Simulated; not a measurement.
# Al2HO (quartet): PBE, r2SCAN, PBE0, B3LYP, wB97M-V, B2PLYP over vertical spin and charge gaps, cc-pVTZ

How well do these functionals follow the top wave-function level for Al2HO (quartet) over vertical spin and charge gaps?

Computed with an electronic-structure code, Gaussian basis. Level: cc-pVTZ, all electrons in the functionals, frozen cores in the correlation of double hybrids and RPA.

Plan: PBE, r2SCAN, PBE0, B3LYP, wB97M-V, B2PLYP, at charge 0, quartet; charge 0, doublet; charge 0, sextet; charge 1, triplet; charge 1, quintet.

7 further runs of the same task are left out: 2 for a known fault of the program, 5 set aside as unsound or not needed.

### Step 1. The geometry

The geometry is a PBE0/def2-TZVP stationary point (not a proven minimum).

4 atoms, charge 0, spin multiplicity 4.

Atoms are counted from 1 here; the program's logs count them from 0.

Bond lengths: Al1–Al2 2.344 Å, Al2–O3 1.647 Å, O3–H4 0.946 Å. Angles: Al1–Al2–O3 180.0°, Al2–O3–H4 180.0°.

No dispersion term is added; wB97M-V holds VV10 nonlocal correlation. B3LYP takes the VWN-RPA correlation.

The geometry shown and the zero of energy belong to the point charge 0, quartet. The yardstick, UCCSDT(Q), and other wave-function levels (R restricted, U unrestricted, valence and pair active spaces) come from earlier runs.

### Step 2. PBE, charge 0, quartet

in.yaml

```yaml
crystal:
  periodic: [false, false, false]
  atoms:
    - {symbol: Al, position_ang: [0.000000, 0.000000, -2.818500]}
    - {symbol: Al, position_ang: [0.000000, 0.000000, -0.474100]}
    - {symbol: O, position_ang: [0.000000, 0.000000, 1.173400]}
    - {symbol: H, position_ang: [0.000000, 0.000000, 2.119200]}
basis:
  gaussian: {orbitals: cc-pVTZ}
magnetization: {spin_polarized: true, initial_magnetization: 3}
hamiltonian: {xc: {name: PBE}}
output: {orbitals: {seedname: orbitals}}
```

Started as:

```console
dft run in.yaml --threads 2 --pin off --events-out ev --progress --plain --max-ram 15360MiB --backend cuda --devices 0, --max-vram 18GiB
```

Log, cut to the lines that bear on the results:

```text
Functional definition: PBE
  name "PBE"
  cite "Perdew, Burke & Ernzerhof, Phys. Rev. Lett. 77, 3865 (1996) doi:10.1103/PhysRevLett.77.3865"
  parent pbe
[...]
773 factors; their error is unknown
[...]
mean field -15247.38124730 eV, -560.3309257922 hartree, gradient 1.5e-5 eV, S^2 3.753180; 0 other end points of the search recorded, 0 dependent functions left out
reference -15247.38128474 eV, -560.3309271678 hartree; 19, 16 occupied and 93, 96 virtual orbitals, 773 factors
Total energy: -15247.38128474 eV, -560.3309271678 hartree
```

It took 3 s on 1 × H100 (card shared with other runs) with 2 threads of AMD EPYC 7R13, shared host; peak host memory 0.78 GiB.

From the report: ⟨S²⟩ of the determinant 3.753 (pure quartet: 3.75).

### Step 3. PBE, charge 0, doublet

in.yaml: that of step 2 with these lines changed.

```diff
@@ -9,3 +9,3 @@
   gaussian: {orbitals: cc-pVTZ}
-magnetization: {spin_polarized: true, initial_magnetization: 3}
+magnetization: {spin_polarized: true, initial_magnetization: 1}
 hamiltonian: {xc: {name: PBE}}
```

Same command.

Log, cut to the lines that bear on the results:

```text
Functional definition: PBE
  name "PBE"
  cite "Perdew, Burke & Ernzerhof, Phys. Rev. Lett. 77, 3865 (1996) doi:10.1103/PhysRevLett.77.3865"
  parent pbe
[...]
773 factors; their error is unknown
[...]
mean field -15248.03137198 eV, -560.3548174334 hartree, gradient 8.3e-6 eV, S^2 0.756733; 11 other end points of the search recorded, 0 dependent functions left out
reference -15248.03140670 eV, -560.3548187092 hartree; 18, 17 occupied and 94, 95 virtual orbitals, 773 factors
Total energy: -15248.03140670 eV, -560.3548187092 hartree
```

It took 3.5 s on 1 × H100 (card shared with other runs) with 2 threads of AMD EPYC 7R13, shared host; peak host memory 0.78 GiB.

From the report: ⟨S²⟩ of the determinant 0.757 (pure doublet: 0.75).

From charge 0, quartet: -0.650 eV.

### Step 4. PBE, charge 0, sextet

in.yaml: that of step 3 with these lines changed.

```diff
@@ -9,3 +9,3 @@
   gaussian: {orbitals: cc-pVTZ}
-magnetization: {spin_polarized: true, initial_magnetization: 1}
+magnetization: {spin_polarized: true, initial_magnetization: 5}
 hamiltonian: {xc: {name: PBE}}
```

Launched as before.

Log, cut to the lines that bear on the results:

```text
Functional definition: PBE
  name "PBE"
  cite "Perdew, Burke & Ernzerhof, Phys. Rev. Lett. 77, 3865 (1996) doi:10.1103/PhysRevLett.77.3865"
  parent pbe
[...]
773 factors; their error is unknown
[...]
mean field -15241.19265643 eV, -560.1034992725 hartree, gradient 3.4e-5 eV, S^2 8.751479; 22 other end points of the search recorded, 0 dependent functions left out
reference -15241.19269623 eV, -560.1035007348 hartree; 20, 15 occupied and 92, 97 virtual orbitals, 773 factors
Total energy: -15241.19269623 eV, -560.1035007348 hartree
```

Wall time 9.5 s (1 × H100 (card shared with other runs) with 2 threads of AMD EPYC 7R13, shared host); peak host memory 0.8 GiB.

From the report: ⟨S²⟩ of the determinant 8.751 (pure sextet: 8.75).

From charge 0, quartet: +6.189 eV.

### Step 5. PBE, charge 1, triplet

in.yaml: that of step 4 with these lines changed.

```diff
@@ -9,3 +9,4 @@
   gaussian: {orbitals: cc-pVTZ}
-magnetization: {spin_polarized: true, initial_magnetization: 5}
+total_charge: 1
+magnetization: {spin_polarized: true, initial_magnetization: 2}
 hamiltonian: {xc: {name: PBE}}
```

The command is unchanged.

Log, cut to the lines that bear on the results:

```text
Functional definition: PBE
  name "PBE"
  cite "Perdew, Burke & Ernzerhof, Phys. Rev. Lett. 77, 3865 (1996) doi:10.1103/PhysRevLett.77.3865"
  parent pbe
[...]
773 factors; their error is unknown
[...]
mean field -15240.69766449 eV, -560.0853086540 hartree, gradient 4.4e-5 eV, S^2 2.004367; 1 other end points of the search recorded, 0 dependent functions left out
reference -15240.69770508 eV, -560.0853101458 hartree; 18, 16 occupied and 94, 96 virtual orbitals, 773 factors
Total energy: -15240.69770508 eV, -560.0853101458 hartree
```

Wall time 1.8 s (1 × H100 (card shared with other runs) with 2 threads of AMD EPYC 7R13, shared host); peak host memory 0.77 GiB.

From the report: ⟨S²⟩ of the determinant 2.004 (pure triplet: 2.00).

From charge 0, quartet: +6.684 eV.

### Step 6. PBE, charge 1, quintet

in.yaml: that of step 5 with these lines changed.

```diff
@@ -10,3 +10,3 @@
 total_charge: 1
-magnetization: {spin_polarized: true, initial_magnetization: 2}
+magnetization: {spin_polarized: true, initial_magnetization: 4}
 hamiltonian: {xc: {name: PBE}}
```

Launched as before.

Log, cut to the lines that bear on the results:

```text
Functional definition: PBE
  name "PBE"
  cite "Perdew, Burke & Ernzerhof, Phys. Rev. Lett. 77, 3865 (1996) doi:10.1103/PhysRevLett.77.3865"
  parent pbe
[...]
773 factors; their error is unknown
[...]
mean field -15236.29886075 eV, -559.9236555984 hartree, gradient 1.8e-5 eV, S^2 6.001714; 15 other end points of the search recorded, 0 dependent functions left out
reference -15236.29890284 eV, -559.9236571449 hartree; 19, 15 occupied and 93, 97 virtual orbitals, 773 factors
Total energy: -15236.29890284 eV, -559.9236571449 hartree
```

It took 3.2 s on 1 × H100 (card shared with other runs) with 2 threads of AMD EPYC 7R13, shared host; peak host memory 0.8 GiB.

From the report: ⟨S²⟩ of the determinant 6.002 (pure quintet: 6.00).

From charge 0, quartet: +11.082 eV.

### Step 7. r2SCAN, charge 0, quartet

in.yaml: that of step 6 with these lines changed.

```diff
@@ -9,5 +9,4 @@
   gaussian: {orbitals: cc-pVTZ}
-total_charge: 1
-magnetization: {spin_polarized: true, initial_magnetization: 4}
-hamiltonian: {xc: {name: PBE}}
-output: {orbitals: {seedname: orbitals}}
+magnetization: {spin_polarized: true, initial_magnetization: 3}
+hamiltonian: {xc: {name: r2SCAN}}
+output: {forces: true}
```

Same command.

Log:

```text
Functional definition: r2SCAN
  name "r2SCAN"
  cite "Furness, Kaplan, Ning, Perdew & Sun, J. Phys. Chem. Lett. 11, 8208 (2020) doi:10.1021/acs.jpclett.0c02405"
  cite "Furness, Kaplan, Ning, Perdew & Sun, J. Phys. Chem. Lett. 11, 9248 (2020) doi:10.1021/acs.jpclett.0c03077"
  parent r2scan
  parameter k0 = 0.174
  parameter k1 = 0.065
  parameter a1 = 4.9479
  exchange = r2scan_x(k0 = k0, k1 = k1, a1 = a1)
  correlation = r2scan_c
773 factors; their error is unknown
mean field evaluation 1: about -15247.8101 eV, gradient 4.5e1 eV
mean field evaluation 2: about -15128.6619 eV, gradient 1.3e2 eV
mean field evaluation 4: about -15251.9753 eV, gradient 1.5e1 eV
mean field evaluation 8: about -15254.6560 eV, gradient 5.5e-2 eV
mean field evaluation 16: about -15254.6394 eV, gradient 3.3e-5 eV
mean field -15254.63943219 eV, -560.5976591671 hartree, gradient 4.0e-5 eV, S^2 3.758212; 0 other end points of the search recorded, 0 dependent functions left out
the calculation of the forces begins
reference -15254.63944870 eV, -560.5976597736 hartree; 19, 16 occupied and 93, 96 virtual orbitals, 773 factors
Total energy: -15254.63944870 eV, -560.5976597736 hartree
Atom 0 at     0.000000     0.000000    -2.818500 Å, force    -0.000000     0.000000    -0.097005 eV/Å
Atom 1 at     0.000000     0.000000    -0.474100 Å, force     0.000000    -0.000000    -0.217161 eV/Å
Atom 2 at     0.000000     0.000000     1.173400 Å, force    -0.000000     0.000000     0.243527 eV/Å
Atom 3 at     0.000000     0.000000     2.119200 Å, force    -0.000000    -0.000000     0.070640 eV/Å
Dipole moment:    -0.000000     0.000000     0.340364 e Å
```

Run time: 3.3 s. Hardware: 1 × H100 (card shared with other runs) with 2 threads of AMD EPYC 7R13, shared host; peak host memory 0.8 GiB.

From the report: ⟨S²⟩ of the determinant 3.758 (pure quartet: 3.75).

### Step 8. r2SCAN, charge 0, doublet

in.yaml: that of step 7 with these lines changed.

```diff
@@ -9,4 +9,3 @@
   gaussian: {orbitals: cc-pVTZ}
-magnetization: {spin_polarized: true, initial_magnetization: 3}
+magnetization: {spin_polarized: true, initial_magnetization: 1}
 hamiltonian: {xc: {name: r2SCAN}}
-output: {forces: true}
```

The command is unchanged.

Log, cut to the lines that bear on the results:

```text
Functional definition: r2SCAN
  name "r2SCAN"
  cite "Furness, Kaplan, Ning, Perdew & Sun, J. Phys. Chem. Lett. 11, 8208 (2020) doi:10.1021/acs.jpclett.0c02405"
  cite "Furness, Kaplan, Ning, Perdew & Sun, J. Phys. Chem. Lett. 11, 9248 (2020) doi:10.1021/acs.jpclett.0c03077"
  parent r2scan
[...]
773 factors; their error is unknown
[...]
mean field -15255.02105092 eV, -560.6116833966 hartree, gradient 1.6e-5 eV, S^2 1.123622; 14 other end points of the search recorded, 0 dependent functions left out
reference -15255.02106710 eV, -560.6116839912 hartree; 18, 17 occupied and 94, 95 virtual orbitals, 773 factors
Total energy: -15255.02106710 eV, -560.6116839912 hartree
```

Run time: 5.5 s. Hardware: 1 × H100 (card shared with other runs) with 2 threads of AMD EPYC 7R13, shared host; peak host memory 0.81 GiB.

From the report: ⟨S²⟩ of the determinant 1.124 (pure doublet: 0.75).

From charge 0, quartet: -0.382 eV.

### Step 9. r2SCAN, charge 0, sextet

in.yaml: that of step 8 with these lines changed.

```diff
@@ -9,3 +9,4 @@
   gaussian: {orbitals: cc-pVTZ}
-magnetization: {spin_polarized: true, initial_magnetization: 1}
+magnetization: {spin_polarized: true, initial_magnetization: 5}
 hamiltonian: {xc: {name: r2SCAN}}
+output: {forces: true}
```

The command is unchanged.

Log:

```text
Functional definition: r2SCAN
  name "r2SCAN"
  cite "Furness, Kaplan, Ning, Perdew & Sun, J. Phys. Chem. Lett. 11, 8208 (2020) doi:10.1021/acs.jpclett.0c02405"
  cite "Furness, Kaplan, Ning, Perdew & Sun, J. Phys. Chem. Lett. 11, 9248 (2020) doi:10.1021/acs.jpclett.0c03077"
  parent r2scan
  parameter k0 = 0.174
  parameter k1 = 0.065
  parameter a1 = 4.9479
  exchange = r2scan_x(k0 = k0, k1 = k1, a1 = a1)
  correlation = r2scan_c
773 factors; their error is unknown
mean field evaluation 1: about -15240.7700 eV, gradient 4.6e1 eV
mean field evaluation 2: about -15088.5971 eV, gradient 1.3e2 eV
mean field evaluation 4: about -15236.6532 eV, gradient 3.6e1 eV
mean field evaluation 8: about -15248.7043 eV, gradient 6.1e-1 eV
mean field evaluation 16: about -15248.6919 eV, gradient 4.3e-4 eV
mean field evaluation 32: about -15247.0155 eV, gradient 5.7e0 eV
mean field evaluation 64: about -15246.6712 eV, gradient 2.7e0 eV
mean field -15248.69190841 eV, -560.3790916993 hartree, gradient 2.3e-5 eV, S^2 8.755773; 9 other end points of the search recorded, 0 dependent functions left out
the calculation of the forces begins
reference -15248.69192425 eV, -560.3790922814 hartree; 20, 15 occupied and 92, 97 virtual orbitals, 773 factors
Total energy: -15248.69192425 eV, -560.3790922814 hartree
Atom 0 at     0.000000     0.000000    -2.818500 Å, force     0.000000    -0.000000    -3.249409 eV/Å
Atom 1 at     0.000000     0.000000    -0.474100 Å, force    -0.000000     0.000000     2.217850 eV/Å
Atom 2 at     0.000000     0.000000     1.173400 Å, force    -0.000000     0.000000     0.472015 eV/Å
Atom 3 at     0.000000     0.000000     2.119200 Å, force    -0.000000     0.000000     0.559544 eV/Å
Dipole moment:    -0.000000    -0.000000    -0.062862 e Å
```

It took 7.5 s on 1 × H100 (card shared with other runs) with 2 threads of AMD EPYC 7R13, shared host; peak host memory 0.82 GiB.

From the report: ⟨S²⟩ of the determinant 8.756 (pure sextet: 8.75).

From charge 0, quartet: +5.948 eV.

### Step 10. r2SCAN, charge 1, triplet

in.yaml: that of step 9 with these lines changed.

```diff
@@ -9,3 +9,4 @@
   gaussian: {orbitals: cc-pVTZ}
-magnetization: {spin_polarized: true, initial_magnetization: 5}
+total_charge: 1
+magnetization: {spin_polarized: true, initial_magnetization: 2}
 hamiltonian: {xc: {name: r2SCAN}}
```

Same command.

Log:

```text
Functional definition: r2SCAN
  name "r2SCAN"
  cite "Furness, Kaplan, Ning, Perdew & Sun, J. Phys. Chem. Lett. 11, 8208 (2020) doi:10.1021/acs.jpclett.0c02405"
  cite "Furness, Kaplan, Ning, Perdew & Sun, J. Phys. Chem. Lett. 11, 9248 (2020) doi:10.1021/acs.jpclett.0c03077"
  parent r2scan
  parameter k0 = 0.174
  parameter k1 = 0.065
  parameter a1 = 4.9479
  exchange = r2scan_x(k0 = k0, k1 = k1, a1 = a1)
  correlation = r2scan_c
773 factors; their error is unknown
mean field evaluation 1: about -15224.7057 eV, gradient 7.9e1 eV
mean field evaluation 2: about -14915.0214 eV, gradient 1.5e2 eV
mean field evaluation 4: about -15231.0542 eV, gradient 3.8e1 eV
mean field evaluation 8: about -15247.8788 eV, gradient 8.1e-1 eV
mean field evaluation 16: about -15247.8664 eV, gradient 1.9e-3 eV
mean field -15247.86641900 eV, -560.3487555231 hartree, gradient 4.4e-5 eV, S^2 2.010214; 1 other end points of the search recorded, 0 dependent functions left out
the calculation of the forces begins
reference -15247.86643689 eV, -560.3487561807 hartree; 18, 16 occupied and 94, 96 virtual orbitals, 773 factors
Total energy: -15247.86643689 eV, -560.3487561807 hartree
Atom 0 at     0.000000     0.000000    -2.818500 Å, force     0.000000     0.000000    -1.462993 eV/Å
Atom 1 at     0.000000     0.000000    -0.474100 Å, force    -0.000000    -0.000000     2.426585 eV/Å
Atom 2 at     0.000000     0.000000     1.173400 Å, force    -0.000000     0.000000    -1.374072 eV/Å
Atom 3 at     0.000000     0.000000     2.119200 Å, force     0.000000    -0.000000     0.410480 eV/Å
Dipole moment:    -0.000000    -0.000000    -0.554207 e Å
```

Run time: 2.2 s. Hardware: 1 × H100 (card shared with other runs) with 2 threads of AMD EPYC 7R13, shared host; peak host memory 0.8 GiB.

From the report: ⟨S²⟩ of the determinant 2.010 (pure triplet: 2.00).

From charge 0, quartet: +6.773 eV.

### Step 11. r2SCAN, charge 1, quintet

in.yaml: that of step 10 with these lines changed.

```diff
@@ -10,4 +10,3 @@
 total_charge: 1
-magnetization: {spin_polarized: true, initial_magnetization: 2}
+magnetization: {spin_polarized: true, initial_magnetization: 4}
 hamiltonian: {xc: {name: r2SCAN}}
-output: {forces: true}
```

Launched as before.

Log, cut to the lines that bear on the results:

```text
Functional definition: r2SCAN
  name "r2SCAN"
  cite "Furness, Kaplan, Ning, Perdew & Sun, J. Phys. Chem. Lett. 11, 8208 (2020) doi:10.1021/acs.jpclett.0c02405"
  cite "Furness, Kaplan, Ning, Perdew & Sun, J. Phys. Chem. Lett. 11, 9248 (2020) doi:10.1021/acs.jpclett.0c03077"
  parent r2scan
[...]
773 factors; their error is unknown
[...]
mean field -15243.75541648 eV, -560.1976789671 hartree, gradient 1.6e-5 eV, S^2 6.001527; 4 other end points of the search recorded, 0 dependent functions left out
reference -15243.75543475 eV, -560.1976796385 hartree; 19, 15 occupied and 93, 97 virtual orbitals, 773 factors
Total energy: -15243.75543475 eV, -560.1976796385 hartree
```

Wall time 2.4 s (1 × H100 (card shared with other runs) with 2 threads of AMD EPYC 7R13, shared host); peak host memory 0.81 GiB.

From the report: ⟨S²⟩ of the determinant 6.002 (pure quintet: 6.00).

From charge 0, quartet: +10.884 eV.

### Step 12. PBE0, charge 0, quartet

in.yaml: that of step 11 with these lines changed.

```diff
@@ -9,4 +9,4 @@
   gaussian: {orbitals: cc-pVTZ}
-total_charge: 1
-magnetization: {spin_polarized: true, initial_magnetization: 4}
-hamiltonian: {xc: {name: r2SCAN}}
+magnetization: {spin_polarized: true, initial_magnetization: 3}
+hamiltonian: {xc: {name: PBE0}}
+output: {forces: true, orbitals: {seedname: orbitals}}
```

The command is unchanged.

Log, cut to the lines that bear on the results:

```text
Functional definition: PBE0
  name "PBE0"
  cite "Adamo & Barone, J. Chem. Phys. 110, 6158 (1999) doi:10.1063/1.478522"
  cite "Perdew, Burke & Ernzerhof, Phys. Rev. Lett. 77, 3865 (1996) doi:10.1103/PhysRevLett.77.3865"
  parent pbe
[...]
797 factors; their error is unknown
[...]
mean field -15248.59068616 eV, -560.3753718503 hartree, gradient 2.8e-5 eV, S^2 3.754982; 0 other end points of the search recorded, 0 dependent functions left out
[...]
Total energy: -15248.59071440 eV, -560.3753728882 hartree
Atom 0 at     0.000000     0.000000    -2.818500 Å, force    -0.000000    -0.000000    -0.028028 eV/Å
Atom 1 at     0.000000     0.000000    -0.474100 Å, force     0.000000     0.000000    -0.204036 eV/Å
Atom 2 at     0.000000     0.000000     1.173400 Å, force    -0.000000     0.000000     0.263978 eV/Å
Atom 3 at     0.000000     0.000000     2.119200 Å, force    -0.000000    -0.000000    -0.031915 eV/Å
Dipole moment:    -0.000000     0.000000     0.344656 e Å
```

Run time: 3.6 s. Hardware: 1 × H100 (card shared with other runs) with 2 threads of AMD EPYC 7R13, shared host; peak host memory 0.8 GiB.

From the report: ⟨S²⟩ of the determinant 3.755 (pure quartet: 3.75).

Orbitals, density, ELF and potential are computed afterwards from the orbital file.

Frontier orbitals at PBE0/cc-pVTZ (alpha spin), with the share of their density that lies nearest to each atom:

```csv
orbital,energy (eV),lies on
HOMO-1,-4.78,Al1 66 %; Al2 32 %
HOMO,-4.78,Al1 66 %; Al2 32 %
LUMO,-0.87,"Al1, Al2 about 39 % each; O3 13 %; H4 9 %"
```

ELF in a plane through or near 4 of the atoms.

Values, 10 rows by 14 columns:
```
0.00 0.01 0.08 0.19 0.22 0.20 0.11 0.02 0.00 0.00 0.00 0.00 0.00 0.00
0.00 0.06 0.42 0.58 0.52 0.52 0.44 0.05 0.04 0.02 0.00 0.00 0.00 0.00
0.01 0.21 0.69 0.75 0.66 0.74 0.60 0.10 0.29 0.14 0.01 0.00 0.00 0.00
0.03 0.48 0.79 0.37 0.60 0.85 0.22 0.20 0.74 0.48 0.18 0.01 0.00 0.00
0.06 0.62 0.51 0.56 0.10 0.72 0.74 0.14 0.75 0.83 0.77 0.06 0.00 0.00
0.07 0.64 0.41 0.75 0.16 0.60 0.73 0.17 0.35 0.88 0.91 0.08 0.00 0.00
0.04 0.57 0.70 0.12 0.28 0.82 0.13 0.17 0.85 0.68 0.42 0.03 0.00 0.00
0.01 0.35 0.78 0.73 0.69 0.82 0.55 0.16 0.53 0.29 0.06 0.00 0.00 0.00
0.00 0.15 0.62 0.72 0.63 0.67 0.57 0.08 0.18 0.09 0.00 0.00 0.00 0.00
0.00 0.02 0.21 0.38 0.37 0.35 0.26 0.03 0.00 0.00 0.00 0.00 0.00 0.00
```
The map spans 10.8 Å across and 5.2 Å up, centred on the molecule. Atoms in the plane (x, y in Å): Al1 (-2.8, 0.0), Al2 (-0.5, 0.0), O3 (1.2, 0.0), H4 (2.1, 0.0).

On the surface of density 0.002 e/bohr³ the electrostatic potential runs from -0.39 V near Al1 to 2.67 V near H4.

The spin density lies nearest to Al1 67 %; Al2 31 %.

### Step 13. PBE0, charge 0, doublet

in.yaml: that of step 12 with these lines changed.

```diff
@@ -9,4 +9,4 @@
   gaussian: {orbitals: cc-pVTZ}
-magnetization: {spin_polarized: true, initial_magnetization: 3}
+magnetization: {spin_polarized: true, initial_magnetization: 1}
 hamiltonian: {xc: {name: PBE0}}
-output: {forces: true, orbitals: {seedname: orbitals}}
+output: {orbitals: {seedname: orbitals}}
```

Launched as before.

Log, cut to the lines that bear on the results:

```text
Functional definition: PBE0
  name "PBE0"
  cite "Adamo & Barone, J. Chem. Phys. 110, 6158 (1999) doi:10.1063/1.478522"
  cite "Perdew, Burke & Ernzerhof, Phys. Rev. Lett. 77, 3865 (1996) doi:10.1103/PhysRevLett.77.3865"
  parent pbe
[...]
797 factors; their error is unknown
[...]
mean field -15249.17031956 eV, -560.3966729849 hartree, gradient 8.8e-6 eV, S^2 0.758692; 2 other end points of the search recorded, 0 dependent functions left out
reference -15249.17034615 eV, -560.3966739619 hartree; 18, 17 occupied and 94, 95 virtual orbitals, 797 factors
Total energy: -15249.17034615 eV, -560.3966739619 hartree
```

It took 2.8 s on 1 × H100 (card shared with other runs) with 2 threads of AMD EPYC 7R13, shared host; peak host memory 0.79 GiB.

From the report: ⟨S²⟩ of the determinant 0.759 (pure doublet: 0.75).

From charge 0, quartet: -0.580 eV.

### Step 14. PBE0, charge 0, sextet

in.yaml: that of step 13 with these lines changed.

```diff
@@ -9,4 +9,4 @@
   gaussian: {orbitals: cc-pVTZ}
-magnetization: {spin_polarized: true, initial_magnetization: 1}
+magnetization: {spin_polarized: true, initial_magnetization: 5}
 hamiltonian: {xc: {name: PBE0}}
-output: {orbitals: {seedname: orbitals}}
+output: {forces: true, orbitals: {seedname: orbitals}}
```

The command is unchanged.

Log, cut to the lines that bear on the results:

```text
Functional definition: PBE0
  name "PBE0"
  cite "Adamo & Barone, J. Chem. Phys. 110, 6158 (1999) doi:10.1063/1.478522"
  cite "Perdew, Burke & Ernzerhof, Phys. Rev. Lett. 77, 3865 (1996) doi:10.1103/PhysRevLett.77.3865"
  parent pbe
[...]
797 factors; their error is unknown
[...]
mean field -15242.31144322 eV, -560.1446139287 hartree, gradient 1.8e-5 eV, S^2 8.752389; 2 other end points of the search recorded, 0 dependent functions left out
[...]
Total energy: -15242.31147175 eV, -560.1446149770 hartree
Atom 0 at     0.000000     0.000000    -2.818500 Å, force    -0.000000    -0.000000    -3.228822 eV/Å
Atom 1 at     0.000000     0.000000    -0.474100 Å, force     0.000000    -0.000000     2.313297 eV/Å
Atom 2 at     0.000000     0.000000     1.173400 Å, force     0.000000     0.000000     0.466796 eV/Å
Atom 3 at     0.000000     0.000000     2.119200 Å, force    -0.000000    -0.000000     0.448728 eV/Å
Dipole moment:    -0.000000    -0.000000    -0.061825 e Å
```

Wall time 3.2 s (1 × H100 (card shared with other runs) with 2 threads of AMD EPYC 7R13, shared host); peak host memory 0.8 GiB.

From the report: ⟨S²⟩ of the determinant 8.752 (pure sextet: 8.75).

From charge 0, quartet: +6.279 eV.

[end of part 1 of 3]
